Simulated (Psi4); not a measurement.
**S2O (Disulfur monoxide): B3LYP/6-31G(d) (Cartesian functions)**

What is the vertical ionisation energy of S2O (Disulfur monoxide) at B3LYP/6-31G* (Cartesian functions)? 

The calculation is run with Psi4 1.11.

**Measured values to compare with.**

From NIST CCCBDB, for the gas: dipole moment 1.47 D.

The runs below are set against these values where they give the same quantity.

### 1 Starting point

The species is S2O (3 atoms), meant as a singlet with charge 0. As SMILES, `O=S=S`. The coordinates come from a PBE0-D4/def2-TZVP relaxation.

Bond lengths: O1–S2 1.453 Å, S2–S3 1.880 Å. Angles: O1–S2–S3 117.8°.

### 2 The energy at B3LYP/6-31G(d) (Cartesian functions)

job.py

```python
import psi4

psi4.set_memory(1600000000)
psi4.set_num_threads(1)
psi4.set_output_file('os2.out', False)

m = psi4.geometry("""
0 1
O
S 1 1.453022
S 2 1.87997 1 117.77776
symmetry c1
""")

options = {'basis': '6-31G*', 'puream': False, 'e_convergence': 1e-09, 'd_convergence': 1e-08, 'scf_type': 'pk', 'dft_radial_points': 99, 'dft_spherical_points': 590}
psi4.set_options(options)

E, wfn = psi4.energy('b3lyp', molecule=m, return_wfn=True)
psi4.oeprop(wfn, 'LOWDIN_CHARGES', 'WIBERG_LOWDIN_INDICES', 'DIPOLE')
print(f'b3lyp energy: {E:.10f} Eh')
```

On the command line:

```console
python job.py
```

os2.out:

```text
[...]
  Running in c1 symmetry.
[...]
  Nuclear repulsion =  142.341725159711871
[...]
  Multiplicity = 1
[...]
  Nalpha       = 20
  Nbeta        = 20
[...]
    Number of basis functions: 53
[...]
   @RKS iter   1:  -871.39330077320471    1.83830e-01   1.18434e-02 DIIS/ADIIS
[...]
   @RKS iter  12:  -871.55321254490673   -5.91172e-12   4.13091e-09 DIIS
[...]
    Orbital Energies [Eh]
    ---------------------
    Doubly Occupied:
       1A    -89.045110     2A    -88.905727     3A    -19.201620
       4A     -8.094600     5A     -7.972749     6A     -6.058064
       7A     -6.056962     8A     -6.052267     9A     -5.936458
      10A     -5.934058    11A     -5.927314    12A     -1.102060
      13A     -0.835385    14A     -0.609690    15A     -0.467639
      16A     -0.463525    17A     -0.461357    18A     -0.315958
      19A     -0.312079    20A     -0.284995
[...]
  @RKS Final Energy:  -871.55321254490673
   => Energetics <=
    Nuclear Repulsion Energy =            142.3417251597118707
    One-Electron Energy =               -1485.2963229215245065
    Two-Electron Energy =                 519.7390855589553667
    DFT Exchange-Correlation Energy =     -48.3377003420494091
    Empirical Dispersion Energy =           0.0000000000000000
    VV10 Nonlocal Energy =                  0.0000000000000000
    Total Energy =                       -871.5532125449067280
[...]
 Multipole Moments:
 ------------------------------------------------------------------------------------
     Multipole            Electronic (a.u.)      Nuclear  (a.u.)        Total (a.u.)
 ------------------------------------------------------------------------------------
 L = 1.  Multiply by 2.5417464519 to convert [e a0] to [Debye]
 Dipole X            :         -0.3107563            0.0055860           -0.3051702
 Dipole Y            :         -0.4745759           -0.0127019           -0.4872778
 Dipole Z            :          0.0000000            0.0000000            0.0000000
 Magnitude           :                                                    0.5749509
[...]
```

Standard output:

```text
b3lyp energy: -871.5532125449 Eh
```

Wall time 7.8 s (1 thread of Intel Xeon Platinum 8259CL at 2.50GHz (Skylake/Cascade Lake), shared host); peak memory 0.44 GiB.

### 3 The doublet cation: energy and gradient at UB3LYP/6-31G(d) (Cartesian functions)

calc.py

```python
import psi4

psi4.set_memory('1600 MB')
psi4.set_num_threads(1)
psi4.set_output_file('psi4.out', False)

mol = psi4.geometry("""
1 2
O      0.85345701     2.27526805     0.93195623
S      0.99989189    -0.38835762     0.28145581
S     -1.85333000    -1.88691043    -1.21341204
units bohr
symmetry c1
no_reorient
no_com
""")

options = {'basis': '6-31G*', 'reference': 'uks', 'puream': False, 'e_convergence': 1e-09, 'd_convergence': 1e-08, 'scf_type': 'pk', 'dft_radial_points': 99, 'dft_spherical_points': 590, 'maxiter': 100}
psi4.set_options(options)

e_tot, wfn = psi4.gradient('b3lyp', return_wfn=True)
psi4.oeprop(wfn, 'MULLIKEN_CHARGES', 'DIPOLE', 'MAYER_INDICES', title='B3LYP')
print('gradient / Eh bohr^-1')
print(e_tot.np.round(6))
print(f'energy = {wfn.energy():.10f} Eh')
for k, v in sorted(psi4.core.scalar_variables().items()):
    print(f'{k:45s} {v:18.10f}')
```

On the command line:

```console
python calc.py
```

psi4.out, cut to the lines that bear on the results:

```text
[...]
  Running in c1 symmetry.
[...]
  Nuclear repulsion =  142.341724245657076
[...]
  Multiplicity = 2
[...]
  Nalpha       = 20
  Nbeta        = 19
[...]
    Number of basis functions: 53
[...]
   @UKS iter   1:  -871.00500397118492    5.72127e-01   1.15090e-02 DIIS/ADIIS
[...]
   @UKS iter  18:  -871.16793064267574   -1.86446e-11   8.54813e-09 DIIS
[...]
   @S^2 Observed:                7.641716336E-01
[...]
  @UKS Final Energy:  -871.16793064267574
   => Energetics <=
    Nuclear Repulsion Energy =            142.3417242456570762
    One-Electron Energy =               -1473.6295022973367850
    Two-Electron Energy =                 508.1835547104985835
    DFT Exchange-Correlation Energy =     -48.0637073014946594
    Empirical Dispersion Energy =           0.0000000000000000
    VV10 Nonlocal Energy =                  0.0000000000000000
    Total Energy =                       -871.1679306426757421
[...]
  -Total Gradient:
     Atom            X                  Y                   Z
    ------   -----------------  -----------------  -----------------
       1       -0.001463311457    -0.016356330441    -0.004902992504
       2       -0.041778135080    -0.008571501968    -0.018340431137
       3        0.043232882171     0.024908194245     0.023234919056
[...]
 Multipole Moments:
 ------------------------------------------------------------------------------------
     Multipole            Electronic (a.u.)      Nuclear  (a.u.)        Total (a.u.)
 ------------------------------------------------------------------------------------
 L = 1.  Multiply by 2.5417464519 to convert [e a0] to [Debye]
 Dipole X            :          6.4832646           -6.8273537           -0.3440891
 Dipole Y            :         16.8960034          -18.2021444           -1.3061410
 Dipole Z            :          6.9767328           -7.4556498           -0.4789170
 Magnitude           :                                                    1.4330957
[...]
  Mulliken Charges: (a.u.)
   Center  Symbol    Alpha    Beta     Spin     Total
       1     O     4.12751  4.13103 -0.00352 -0.25854
       2     S     7.62334  7.56376  0.05958  0.81291
       3     S     8.24915  7.30521  0.94394  0.44564
   Total alpha = 20.00000, Total beta = 19.00000, Total charge =  1.00000
  Mayer Bond Indices:
  Total Bond Index:
  Irrep: 1 Size: 3 x 3
[...]
```

On the terminal:

```text
gradient / Eh bohr^-1
[[-0.001463 -0.016356 -0.004903]
 [-0.041778 -0.008572 -0.01834 ]
 [ 0.043233  0.024908  0.023235]]
energy = -871.1679306427 Eh
CURRENT ENERGY                                   -871.1679306427
CURRENT REFERENCE ENERGY                         -871.1679306427
DD SOLVATION ENERGY                                 0.0000000000
DFT FUNCTIONAL TOTAL ENERGY                      -871.1679306427
DFT TOTAL ENERGY                                 -871.1679306427
DFT VV10 ENERGY                                     0.0000000000
DFT XC ENERGY                                     -48.0637073015
GRID ELECTRONS ALPHA                               19.9999999663
GRID ELECTRONS BETA                                18.9999999615
GRID ELECTRONS TOTAL                               38.9999999279
NUCLEAR REPULSION ENERGY                          142.3417242457
ONE-ELECTRON ENERGY                             -1473.6295022973
PCM POLARIZATION ENERGY                             0.0000000000
PE ENERGY                                           0.0000000000
SCF ITERATION ENERGY                             -871.1679306427
SCF ITERATIONS                                     18.0000000000
SCF TOTAL ENERGY                                 -871.1679306427
TWO-ELECTRON ENERGY                               508.1835547105
XC GRID RADIAL POINTS                              99.0000000000
XC GRID SPHERICAL POINTS                          590.0000000000
XC GRID TOTAL POINTS                           162300.0000000000
```

Wall time 16 s (1 thread of Intel Xeon Platinum 8259CL at 2.50GHz (Skylake/Cascade Lake), shared host); peak memory 0.44 GiB.

### 4 Summary of results

Level: B3LYP/6-31G* (Cartesian functions).

```
                                          quantity          value
                         singlet S2O: total energy  -871.55321 Eh
                        singlet S2O: dipole moment         1.46 D
                          singlet S2O: HOMO energy       -7.76 eV
                          singlet S2O: LUMO energy       -4.05 eV
                        singlet S2O: HOMO–LUMO gap        3.70 eV
                      doublet cation: total energy  -871.16793 Eh
doublet cation: HOMO energy (highest over α and β)      -15.72 eV
 doublet cation: LUMO energy (lowest over α and β)      -13.19 eV
                              doublet cation: ⟨S²⟩          0.764
          doublet cation: largest force on an atom     2.830 eV/Å
vertical ionisation energy (to the doublet cation)      10.484 eV
```

In words: The vertical ionisation energy comes to 10.48 eV (1012 kJ/mol). The negative HOMO energy of the first species, 7.76 eV, lies 2.73 eV below that difference. At B3LYP/6-31G*: The measured dipole moment is 1.47 D (NIST CCCBDB); the computed value is within 0.01 D. Mulliken charges (doublet cation) run from -0.26 on O1 to +0.81 on S2.
